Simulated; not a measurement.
# The lithium atom (doublet): density functionals in aug-cc-pVTZ, part 2 of 2

Gaussian basis; aug-cc-pVTZ, all electrons in the functionals, frozen cores in the correlation of double hybrids and RPA. The steps go on from the part before.

## 16. HSE06 (unrestricted)

in.yaml reads:

```yaml
crystal:
  periodic: [false, false, false]
  atoms:
    - {symbol: Li, position_ang: [0.000000, 0.000000, 0.000000]}
basis:
  gaussian: {orbitals: aug-cc-pVTZ}
magnetization: {spin_polarized: true, initial_magnetization: 1}
hamiltonian: {xc: {name: HSE06}}
```

Command:

```sh
$ dft run in.yaml --threads 1 --pin off --events-out ev --progress --plain --max-ram 2393MiB
```

The log of the run, shortened:

```text
Functional definition: HSE06
  name "HSE06"
  cite "Heyd, Scuseria & Ernzerhof, J. Chem. Phys. 118, 8207 (2003) doi:10.1063/1.1564060"
  cite "Krukau, Vydrov, Izmaylov & Scuseria, J. Chem. Phys. 125, 224106 (2006) doi:10.1063/1.2404663"
  cite "Heyd & Scuseria, J. Chem. Phys. 120, 7274 (2004) doi:10.1063/1.1668634"
  cite "Ernzerhof & Perdew, J. Chem. Phys. 109, 3313 (1998) doi:10.1063/1.476928"
  cite "Perdew, Burke & Ernzerhof, Phys. Rev. Lett. 77, 3865 (1996) doi:10.1103/PhysRevLett.77.3865"
  parent pbe
[...]
  # The whole range is PBE's own exchange, as in plane waves. The composition of these papers is wPBEh.
[...]
154 factors; their error is unknown
39 factors; integrals over basis functions are off by at most 6.1e-5 eV
[...]
mean field -203.14446385 eV, -7.4654213503 hartree, gradient 4.1e-5 eV, S^2 0.750001; 0 other end points of the search recorded, 0 dependent functions left out
reference -203.14450232 eV, -7.4654227639 hartree; 2, 1 occupied and 44, 45 virtual orbitals, 154 factors
Total energy: -203.14450232 eV, -7.4654227639 hartree
```

Run time: 0.42 s. Hardware: 1 thread of Intel Xeon Platinum 8559C, shared host.

From the report: ⟨S²⟩ of the determinant 0.750 (pure doublet: 0.75).

## 17. B2PLYP (unrestricted)

in.yaml: that of step 16 with these lines changed.

```diff
@@ -7,2 +7,3 @@
 magnetization: {spin_polarized: true, initial_magnetization: 1}
-hamiltonian: {xc: {name: HSE06}}
+hamiltonian: {xc: {name: B2PLYP}}
+correlation: {electrons: outside_noble_gas}
```

The command is unchanged.

The log of the run, shortened:

```text
Functional definition: B2PLYP
  name "B2PLYP"
  cite "Grimme, J. Chem. Phys. 124, 034108 (2006) doi:10.1063/1.2148954"
  cite "Becke, Phys. Rev. A 38, 3098 (1988) doi:10.1103/PhysRevA.38.3098"
  cite "Lee, Yang & Parr, Phys. Rev. B 37, 785 (1988) doi:10.1103/PhysRevB.37.785"
[...]
220 factors; integrals over basis functions are off by at most 1.4e-4 eV
[...]
mean field -203.24607263 eV, -7.4691554039 hartree, gradient 4.4e-6 eV, S^2 0.750015; 0 other end points of the search recorded, 0 dependent functions left out
1 core orbitals not correlated: weight in the atoms' cores, before any rotation towards them, 1.000 or more for the frozen orbitals, at most 0.000 for the correlated occupied ones
reference -203.24618586 eV, -7.4691595653 hartree; 1, 0 occupied and 44, 45 virtual orbitals, 220 factors
second order 0.00000000 eV of doubles, -0.00000000 eV of singles
Total energy: -203.24618586 eV, -7.4691595653 hartree
```

It took 0.78 s on 1 thread of Intel Xeon Platinum 8559C, shared host.

From the report: ⟨S²⟩ of the determinant 0.750 (pure doublet: 0.75).

## 18. PBE-QIDH (unrestricted)

in.yaml: that of step 17 with these lines changed.

```diff
@@ -7,3 +7,3 @@
 magnetization: {spin_polarized: true, initial_magnetization: 1}
-hamiltonian: {xc: {name: B2PLYP}}
+hamiltonian: {xc: {name: PBE-QIDH}}
 correlation: {electrons: outside_noble_gas}
```

Same command.

The log of the run, shortened:

```text
Functional definition: PBE-QIDH
  name "PBE-QIDH"
  cite "Brémond, Sancho-García, Pérez-Jiménez & Adamo, J. Chem. Phys. 141, 031101 (2014) doi:10.1063/1.4890314"
  cite "Perdew, Burke & Ernzerhof, Phys. Rev. Lett. 77, 3865 (1996) doi:10.1103/PhysRevLett.77.3865"
[...]
220 factors; integrals over basis functions are off by at most 1.4e-4 eV
[...]
mean field -202.98951451 eV, -7.4597270668 hartree, gradient 8.7e-7 eV, S^2 0.750008; 0 other end points of the search recorded, 0 dependent functions left out
1 core orbitals not correlated: weight in the atoms' cores, before any rotation towards them, 1.000 or more for the frozen orbitals, at most 0.000 for the correlated occupied ones
reference -202.98952546 eV, -7.4597274694 hartree; 1, 0 occupied and 44, 45 virtual orbitals, 220 factors
second order 0.00000000 eV of doubles, -0.00000000 eV of singles
Total energy: -202.98952546 eV, -7.4597274694 hartree
```

Run time: 0.6 s. Hardware: 1 thread of Intel Xeon Platinum 8559C, shared host.

From the report: ⟨S²⟩ of the determinant 0.750 (pure doublet: 0.75).

## 19. RPA-PBE

in.yaml reads:

```yaml
crystal:
  periodic: [false, false, false]
  atoms:
    - {symbol: Li, position_ang: [0.000000, 0.000000, 0.000000]}
basis:
  gaussian: {orbitals: aug-cc-pVTZ}
magnetization: {spin_polarized: true, initial_magnetization: 1}
hamiltonian: {xc: {name: PBE}}
correlation: {method: rpa, electrons: outside_noble_gas}
```

Same command.

The log of the run:

```text
Functional definition: PBE
  name "PBE"
  cite "Perdew, Burke & Ernzerhof, Phys. Rev. Lett. 77, 3865 (1996) doi:10.1103/PhysRevLett.77.3865"
  parent pbe
  parameter kappa = 0.804
  parameter beta = 0.06672455060314922
  exchange = pbe_x(kappa = kappa, mu = beta*pi^2/3)
  correlation = pbe_c(beta = beta)
220 factors; integrals over basis functions are off by at most 1.4e-4 eV
mean field evaluation 1: about -203.0238 eV, gradient 3.1e-1 eV
mean field evaluation 2: about -203.0235 eV, gradient 3.0e-1 eV
mean field evaluation 4: about -203.0239 eV, gradient 9.4e-3 eV
mean field evaluation 8: about -203.0239 eV, gradient 7.7e-6 eV
mean field -203.02392619 eV, -7.4609916729 hartree, gradient 8.3e-7 eV, S^2 0.750000; 0 other end points of the search recorded, 0 dependent functions left out
1 core orbitals not correlated: weight in the atoms' cores, before any rotation towards them, 1.000 or more for the frozen orbitals, at most 0.000 for the correlated occupied ones
reference -202.23040840 eV, -7.4318304319 hartree; 1, 0 occupied and 44, 45 virtual orbitals, 220 factors
Total energy: -202.82267521 eV, -7.4535958358 hartree
```

Run time: 0.48 s. Hardware: 1 thread of Intel Xeon Platinum 8559C, shared host.

From the report: ⟨S²⟩ of the determinant 0.750 (pure doublet: 0.75).

## 20. Side by side

| functional | energy (eV) | ⟨S²⟩ | time |
| --- | --- | --- | --- |
| SPW92 | -199.8012 | 0.750 | 0.24 s |
| PBE | -203.0240 | 0.750 | 0.57 s |
| BLYP | -203.5732 | 0.750 | 0.78 s |
| revPBE | -203.6987 | 0.750 | 0.51 s |
| r2SCAN | -203.5188 | 0.750 | 0.9 s |
| B97M-V | -204.2887 | 0.750 | 1.5 s |
| PBE0 | -203.1769 | 0.750 | 3 s |
| B3LYP | -203.8692 | 0.750 | 2.3 s |
| r2SCANh | -203.5160 | 0.750 | 0.63 s |
| r2SCAN0 | -203.5121 | 0.750 | 1 s |
| BHLYP | -203.6366 | 0.750 | 0.36 s |
| CAM-B3LYP | -203.2814 | 0.750 | 0.48 s |
| wB97X-V | -203.4991 | 0.750 | 1.5 s |
| wB97M-V | -203.3140 | 0.750 | 0.94 s |
| HSE06 | -203.1445 | 0.750 | 0.42 s |
| B2PLYP | -203.2462 | 0.750 | 0.78 s |
| PBE-QIDH | -202.9895 | 0.750 | 0.6 s |
| RPA-PBE | -202.8227 | 0.750 | 0.48 s |

Orbital levels of the runs that wrote orbitals: PBE HOMO -3.22, LUMO -1.34 eV; PBE0 HOMO -3.83, LUMO -0.83 eV; wB97M-V HOMO -4.76, LUMO 0.02 eV.

## 21. Results

What follows sums up all 2 parts.

| quantity | value |
| --- | --- |
| spread of total energies | 4.5 eV |
| quickest, slowest | SPW92 0.24 s, PBE0 3 s |

What this shows: Total energies of different functionals can't be ranked; only differences within one functional count. These atomic energies are the zero for atomisation energies at the same level.
